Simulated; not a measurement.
According to HSE06 in a plane-wave PAW code, BaSnO3 in the cubic perovskite structure (Pm-3m) relaxes to a = 4.121 Å. Ba has 12 nearest neighbours from 2.91 Å (cuboctahedral); Sn has 6 nearest neighbours from 2.06 Å (octahedral).

It is gapped at this level: 2.61 eV (indirect). The valence maximum lies at R and the conduction minimum at Γ. Gap from HSE06 with spin–orbit coupling: 2.61 eV (at the special points and the edges found without it).

An equation-of-state fit gives a bulk modulus of 159 GPa. Bader charges are Ba +1.60, Sn +2.60, O -1.40 e.

Measured, for comparison: gap (eV) 2.95 [indirect, from the absorption edge of a single crystal; temperature not stated; as given in Hyung Joon Kim, Useong Kim, Tai Hoon Kim et al., Physical Review B (2012), arXiv:1207.0764] against 2.61 (2.61 with spin–orbit coupling); a (Å) 4.116 [temperature not stated; as given in Woong-Jhae Lee, Hyung Joon Kim, Jeonghun Kang et al., Annual Review of Materials Research (2017), arXiv:1707.09778] against 4.121. The calculation is for a static lattice.

The HSE06 relaxation kept the symmetry of its start. The hybrid was solved on a coarse mesh, the path and, where they were found, the r²SCAN edge points; its band edges are the extreme levels among these. Spin–orbit coupling is left out wherever it is not named.

Potentials: the later of the program's two PAW sets.
